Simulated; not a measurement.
# B₂+ (doublet): one geometry, many settings at distance B1–B2 = 4.621 Å, part 2 of 2

Gaussian basis; the settings change from run to run.

## 4. CCSD(T) on UHF/cc-pVTZ

The input, in.yaml:

```yaml
crystal:
  periodic: [false, false, false]
  atoms:
    - {symbol: B, position_ang: [0.000000, 0.000000, 0.000000]}
    - {symbol: B, position_ang: [0.000000, 0.000000, 4.621000]}
basis:
  gaussian: {orbitals: cc-pVTZ}
total_charge: 1
magnetization: {spin_polarized: true, initial_magnetization: 1}
correlation: {method: ccsd_t, electrons: valence}
accuracy: high
output: {forces: true}
```

Command:

```
$ dft run in.yaml --threads 1 --pin off --events-out ev --progress --plain --max-ram 2393MiB
```

Standard output:

```text
Functional definition: HF
  name "HF"
  cite "Fock, Z. Phys. 61, 126 (1930) doi:10.1007/BF01340294"
  parent pbe
  exchange = exact_x
  correlation = 0
712 factors; integrals over basis functions are off by at most 2.2e-9 eV
mean field evaluation 1: about -1327.1052 eV, gradient 2.7e0 eV
mean field evaluation 2: about -1327.1055 eV, gradient 2.7e0 eV
mean field evaluation 4: about -1327.2136 eV, gradient 4.3e-1 eV
mean field evaluation 8: about -1327.2326 eV, gradient 4.5e-3 eV
mean field evaluation 16: about -1327.2326 eV, gradient 3.4e-5 eV
mean field evaluation 32: about -1327.2812 eV, gradient 2.3e-1 eV
mean field evaluation 64: about -1327.2312 eV, gradient 1.6e-1 eV
mean field evaluation 96: about -1326.6088 eV, gradient 4.7e-2 eV
mean field evaluation 128: about -1326.7425 eV, gradient 4.7e-1 eV
mean field evaluation 160: about -1327.0658 eV, gradient 1.1e-1 eV
mean field evaluation 192: about -1327.2739 eV, gradient 2.7e-1 eV
mean field evaluation 224: about -1327.2817 eV, gradient 1.5e-1 eV
mean field evaluation 256: about -1326.7983 eV, gradient 7.0e-2 eV
mean field evaluation 288: about -1327.1271 eV, gradient 3.1e-1 eV
mean field evaluation 320: about -1327.2812 eV, gradient 6.3e-2 eV
mean field evaluation 352: about -1323.7950 eV, gradient 3.7e0 eV
mean field evaluation 384: about -1323.9071 eV, gradient 2.1e-1 eV
mean field evaluation 416: about -1323.9202 eV, gradient 1.6e-4 eV
mean field evaluation 448: about -1326.7984 eV, gradient 1.5e-2 eV
mean field evaluation 480: about -1326.6992 eV, gradient 1.1e-2 eV
mean field evaluation 512: about -1326.7985 eV, gradient 4.3e-4 eV
mean field evaluation 544: about -1327.2322 eV, gradient 7.5e-2 eV
mean field evaluation 576: about -1326.6992 eV, gradient 3.1e-3 eV
mean field evaluation 608: about -1326.7982 eV, gradient 2.4e-2 eV
mean field evaluation 640: about -1326.6086 eV, gradient 5.0e-2 eV
mean field evaluation 672: about -1326.6971 eV, gradient 3.3e-1 eV
mean field evaluation 704: about -1327.0639 eV, gradient 2.5e-1 eV
mean field evaluation 736: about -1327.0654 eV, gradient 7.1e-3 eV
mean field evaluation 768: about -1327.0654 eV, gradient 4.3e-3 eV
mean field evaluation 800: about -1323.9202 eV, gradient 8.4e-4 eV
mean field evaluation 832: about -1324.0711 eV, gradient 1.4e-3 eV
mean field evaluation 864: about -1324.0711 eV, gradient 5.9e-5 eV
mean field -1327.28193298 eV, -48.7767113730 hartree, gradient 2.5e-8 eV, S^2 0.772097; 31 other end points of the search recorded, 0 dependent functions left out
determinant -1327.28193298 eV, -48.7767113730 hartree, with singles and doubles -1330.86749122 eV, -48.9084782078 hartree
determinant -1327.23258417 eV, -48.7748978375 hartree, with singles and doubles -1330.93384490 eV, -48.9109166608 hartree
determinant -1327.06545193 eV, -48.7687558410 hartree, with singles and doubles -1330.45725339 eV, -48.8934022458 hartree
determinant -1326.79847624 eV, -48.7589446656 hartree, with singles and doubles -1330.43973380 eV, -48.8927584126 hartree
determinant -1326.69924497 eV, -48.7552979837 hartree, with singles and doubles -1330.34991220 eV, -48.8894575298 hartree
determinant -1326.60889510 eV, -48.7519776872 hartree, with singles and doubles -1330.26177801 eV, -48.8862186580 hartree
determinant -1324.07112808 eV, -48.6587164692 hartree, with singles and doubles -1325.98905016 eV, -48.7291988058 hartree
determinant -1323.92023414 eV, -48.6531712193 hartree, with singles and doubles -1325.81241106 eV, -48.7227074385 hartree
determinant -1323.91663989 eV, -48.6530391329 hartree, with singles and doubles -1325.80820817 eV, -48.7225529851 hartree
determinant -1323.91447694 eV, -48.6529596461 hartree, with singles and doubles -1325.80948669 eV, -48.7225999699 hartree
determinant -1327.28193298 eV, -48.7767113730 hartree, with singles and doubles -1330.75959920 eV, -48.9045132493 hartree
determinant -1327.23258417 eV, -48.7748978375 hartree, with singles and doubles -1330.81040713 eV, -48.9063804062 hartree
determinant -1327.28193298 eV, -48.7767113730 hartree, with singles and doubles -1330.78067123 eV, -48.9052876322 hartree
determinant -1327.23258417 eV, -48.7748978375 hartree, with singles and doubles -1330.78743740 eV, -48.9055362844 hartree
determinant -1327.06545193 eV, -48.7687558410 hartree, with singles and doubles -1330.45811364 eV, -48.8934338592 hartree
determinant -1326.79847624 eV, -48.7589446656 hartree, with singles and doubles -1330.42220925 eV, -48.8921143974 hartree
determinant -1326.69924497 eV, -48.7552979837 hartree, with singles and doubles -1330.33174341 eV, -48.8887898390 hartree
determinant -1326.60889510 eV, -48.7519776872 hartree, with singles and doubles -1330.24296581 eV, -48.8855273223 hartree
2 core orbitals not correlated: weight in the atoms' cores, before any rotation towards them, 1.000 or more for the frozen orbitals, at most 0.000 for the correlated occupied ones
reference -1327.23258417 eV, -48.7748978375 hartree; 3, 2 occupied and 55, 56 virtual orbitals, 712 factors
second order -2.35564634 eV of doubles, -0.00000000 eV of singles
cycle   1  -2.47910415 eV  change   -7.5e-1 eV  update   9.1e-2
cycle   2  -2.87630368 eV  change   -4.0e-1 eV  update   5.7e-2
cycle   3  -3.51268993 eV  change   -6.4e-1 eV  update   3.8e-2
cycle   4  -3.52323453 eV  change   -1.1e-2 eV  update   1.0e-2
cycle   5  -3.57782185 eV  change   -5.5e-2 eV  update   4.8e-3
cycle   6  -3.53031819 eV  change    4.8e-2 eV  update   2.5e-3
cycle   7  -3.55738891 eV  change   -2.7e-2 eV  update   1.6e-3
cycle   8  -3.55301963 eV  change    4.4e-3 eV  update   3.2e-4
cycle   9  -3.55377420 eV  change   -7.5e-4 eV  update   1.7e-4
cycle  10  -3.55511159 eV  change   -1.3e-3 eV  update   7.8e-5
cycle  11  -3.55481890 eV  change    2.9e-4 eV  update   2.5e-5
cycle  12  -3.55485270 eV  change   -3.4e-5 eV  update   1.0e-5
cycle  13  -3.55485381 eV  change   -1.1e-6 eV  update   5.6e-6
cycle  14  -3.55485316 eV  change    6.5e-7 eV  update   2.4e-6
cycle  15  -3.55485247 eV  change    6.9e-7 eV  update   1.0e-6
cycle  16  -3.55485317 eV  change   -7.0e-7 eV  update   5.0e-7
cycle  17  -3.55485305 eV  change    1.2e-7 eV  update   2.7e-7
cycle  18  -3.55485302 eV  change    3.3e-8 eV  update   1.3e-7
cycle  19  -3.55485299 eV  change    2.7e-8 eV  update   7.1e-8
cycle  20  -3.55485298 eV  change    1.3e-8 eV  update   5.1e-8
cycle  21  -3.55485299 eV  change   -1.3e-8 eV  update   3.5e-8
cycle  22  -3.55485292 eV  change    6.8e-8 eV  update   8.0e-8
cycle  23  -3.55485286 eV  change    6.0e-8 eV  update   5.1e-8
cycle  24  -3.55485286 eV  change    2.3e-9 eV  update   2.0e-8
cycle  25  -3.55485286 eV  change   -4.8e-9 eV  update   8.4e-9
cycle  26  -3.55485287 eV  change   -3.8e-9 eV  update   3.6e-9
cycle  27  -3.55485287 eV  change   -2.3e-9 eV  update   1.7e-9
cycle  28  -3.55485287 eV  change  -6.0e-10 eV  update  9.2e-10
cycle  29  -3.55485287 eV  change   3.8e-10 eV  update  4.5e-10
cycle  30  -3.55485287 eV  change   2.7e-10 eV  update  2.3e-10
cycle  31  -3.55485287 eV  change   3.6e-11 eV  update  1.3e-10
perturbative correction -0.08288943 eV, -0.0030461305 hartree
WARN: these amplitudes may be one of several solutions (largest doubles amplitude 0.07, level shift 7.81 eV)
the calculation of the forces begins
Total energy: -1330.87032647 eV, -48.9085824015 hartree
Atom 0 at     0.000000     0.000000     0.000000 Å, force    -0.000000    -0.000000     0.354017 eV/Å
Atom 1 at     0.000000     0.000000     4.621000 Å, force     0.000000     0.000000    -0.354017 eV/Å
Dipole moment:     0.000000    -0.000000    -0.000000 e Å
```

It took 30 s on 1 thread of Arm Neoverse V1, shared host; peak memory 0.37 GiB.

From the report: ⟨S²⟩ of the determinant 0.785 (pure doublet: 0.75); correlation -3.6377 eV; T1 0.029; largest double amplitude 0.07. The report flags that the cluster equations may have other roots.

## 5. CCSD/aug-cc-pVDZ

The input, in.yaml:

```yaml
crystal:
  periodic: [false, false, false]
  atoms:
    - {symbol: B, position_ang: [0.000000, 0.000000, 0.000000]}
    - {symbol: B, position_ang: [0.000000, 0.000000, 4.621000]}
basis:
  gaussian: {orbitals: aug-cc-pVDZ}
total_charge: 1
magnetization: {spin_polarized: true, initial_magnetization: 1}
hamiltonian: {xc: {name: r2SCAN}}
correlation: {method: ccsd, electrons: valence}
accuracy: high
scf: {lower_state_search: full}
output: {forces: true}
```

Same command.

Standard output:

```text
Functional definition: r2SCAN
  name "r2SCAN"
  cite "Furness, Kaplan, Ning, Perdew & Sun, J. Phys. Chem. Lett. 11, 8208 (2020) doi:10.1021/acs.jpclett.0c02405"
  cite "Furness, Kaplan, Ning, Perdew & Sun, J. Phys. Chem. Lett. 11, 9248 (2020) doi:10.1021/acs.jpclett.0c03077"
  parent r2scan
  parameter k0 = 0.174
  parameter k1 = 0.065
  parameter a1 = 4.9479
  exchange = r2scan_x(k0 = k0, k1 = k1, a1 = a1)
  correlation = r2scan_c
834 factors; integrals over basis functions are off by at most 2.7e-9 eV
mean field evaluation 1: about -1333.3268 eV, gradient 3.4e0 eV
mean field evaluation 2: about -1333.3274 eV, gradient 3.4e0 eV
mean field evaluation 4: about -1333.4595 eV, gradient 3.2e-1 eV
mean field evaluation 8: about -1333.4608 eV, gradient 1.0e-1 eV
mean field evaluation 16: about -1333.4611 eV, gradient 6.5e-6 eV
mean field evaluation 32: about -1333.2707 eV, gradient 4.9e-3 eV
mean field evaluation 64: about -1333.1598 eV, gradient 2.6e-6 eV
mean field evaluation 96: about -1333.2703 eV, gradient 1.2e-1 eV
mean field evaluation 128: about -1333.4598 eV, gradient 2.3e-1 eV
mean field evaluation 160: about -1333.4461 eV, gradient 9.2e-1 eV
mean field evaluation 192: about -1333.4684 eV, gradient 7.5e-2 eV
mean field -1333.46107459 eV, -49.0037906389 hartree, gradient 7.4e-9 eV, S^2 0.755899; 12 other end points of the search recorded, 0 dependent functions left out
2 core orbitals not correlated: weight in the atoms' cores, before any rotation towards them, 1.000 or more for the frozen orbitals, at most 0.000 for the correlated occupied ones
reference -1326.93718629 eV, -48.7640421658 hartree; 3, 2 occupied and 41, 42 virtual orbitals, 834 factors
second order -2.15145458 eV of doubles, -0.12430718 eV of singles
cycle   1  -2.30574989 eV  change   -8.2e-1 eV  update   9.6e-2
cycle   2  -2.77698570 eV  change   -4.7e-1 eV  update   6.1e-2
cycle   3  -3.56544443 eV  change   -7.9e-1 eV  update   4.1e-2
cycle   4  -3.57856362 eV  change   -1.3e-2 eV  update   9.5e-3
cycle   5  -3.64436181 eV  change   -6.6e-2 eV  update   3.5e-3
cycle   6  -3.58948295 eV  change    5.5e-2 eV  update   2.2e-3
cycle   7  -3.60901256 eV  change   -2.0e-2 eV  update   1.3e-3
cycle   8  -3.60994039 eV  change   -9.3e-4 eV  update   3.3e-4
cycle   9  -3.61076684 eV  change   -8.3e-4 eV  update   1.4e-4
cycle  10  -3.61064630 eV  change    1.2e-4 eV  update   6.3e-5
cycle  11  -3.61080325 eV  change   -1.6e-4 eV  update   3.1e-5
cycle  12  -3.61074389 eV  change    5.9e-5 eV  update   1.1e-5
cycle  13  -3.61074655 eV  change   -2.7e-6 eV  update   4.6e-6
cycle  14  -3.61074717 eV  change   -6.2e-7 eV  update   2.6e-6
cycle  15  -3.61074569 eV  change    1.5e-6 eV  update   1.0e-6
cycle  16  -3.61074702 eV  change   -1.3e-6 eV  update   5.0e-7
cycle  17  -3.61074718 eV  change   -1.6e-7 eV  update   2.8e-7
cycle  18  -3.61074692 eV  change    2.6e-7 eV  update   1.1e-7
cycle  19  -3.61074694 eV  change   -2.3e-8 eV  update   5.7e-8
cycle  20  -3.61074696 eV  change   -1.7e-8 eV  update   3.7e-8
cycle  21  -3.61074696 eV  change    4.6e-9 eV  update   6.4e-8
cycle  22  -3.61074695 eV  change    3.7e-9 eV  update   4.0e-8
cycle  23  -3.61074695 eV  change  -3.2e-10 eV  update   1.6e-8
cycle  24  -3.61074695 eV  change   -1.5e-9 eV  update   8.3e-9
cycle  25  -3.61074695 eV  change   7.4e-10 eV  update   4.2e-9
cycle  26  -3.61074695 eV  change    4.6e-9 eV  update   2.1e-9
cycle  27  -3.61074695 eV  change    2.1e-9 eV  update  8.6e-10
cycle  28  -3.61074695 eV  change   5.5e-10 eV  update  5.4e-10
cycle  29  -3.61074695 eV  change   2.9e-10 eV  update  4.0e-10
cycle  30  -3.61074695 eV  change   9.0e-11 eV  update  3.3e-10
cycle  31  -3.61074695 eV  change  -5.3e-11 eV  update  2.9e-10
cycle  32  -3.61074695 eV  change  -1.3e-10 eV  update  2.2e-10
cycle  33  -3.61074695 eV  change   2.2e-12 eV  update  1.5e-10
WARN: these amplitudes may be one of several solutions (largest doubles amplitude 0.07, level shift 10.26 eV)
the calculation of the forces begins
Total energy: -1330.54793324 eV, -48.8967346687 hartree
Atom 0 at     0.000000     0.000000     0.000000 Å, force    -0.000000    -0.000000     0.360336 eV/Å
Atom 1 at     0.000000     0.000000     4.621000 Å, force     0.000000    -0.000000    -0.360336 eV/Å
Dipole moment:     0.000000    -0.000000    -0.000000 e Å
```

Run time: 46 s. Hardware: 1 thread of Arm Neoverse V1, shared host.

From the report: ⟨S²⟩ of the determinant 0.756 (pure doublet: 0.75); correlation -3.6107 eV; T1 0.046; largest double amplitude 0.07. The orbitals are Kohn-Sham ones, so correlation energy and T1 don't compare with those on Hartree-Fock orbitals. The report flags that the cluster equations may have other roots.

## 6. The runs in one table

Where basis and cores are those of an earlier FCI/cc-pVTZ run (-1330.8954 eV), and the records show the same count of frozen orbitals and kind of state, the miss against it is given; a blank cell means that this couldn't be shown. † marks a result that the program doubts.

| level | correlated | functions | energy (eV) | from FCI (meV) | time |
| --- | --- | --- | --- | --- | --- |
| CCSDT(Q) on UHF/def2-SVP † | valence | 28 | -1328.8382 |  | 18 s |
| CCSD/pcseg-2 (beside a point charge, on PBE orbitals) † | outside noble gas | 60 | -1329.0622 |  | 16 s |
| CCSD(T) on UHF/cc-pVTZ † | valence | 60 | -1330.8703 | 25.0 | 30 s |
| CCSD/aug-cc-pVDZ (on r2SCAN orbitals) † | valence | 46 | -1330.5479 |  | 46 s |

## 7. Summary of results

What follows sums up all 2 parts.

| quantity | value |
| --- | --- |
| runs | 4 |
| quickest | CCSD/pcseg-2 (beside a point charge, on PBE orbitals) †, 16 s |
| slowest | CCSD/aug-cc-pVDZ (on r2SCAN orbitals) †, 46 s |

Total energies in different bases, with other cores or another treatment of relativity can't be set against each other. CCSD/aug-cc-pVDZ (on r2SCAN orbitals) † took 3 times as long as CCSD/pcseg-2 (beside a point charge, on PBE orbitals) †; the jobs differ in more than the method.
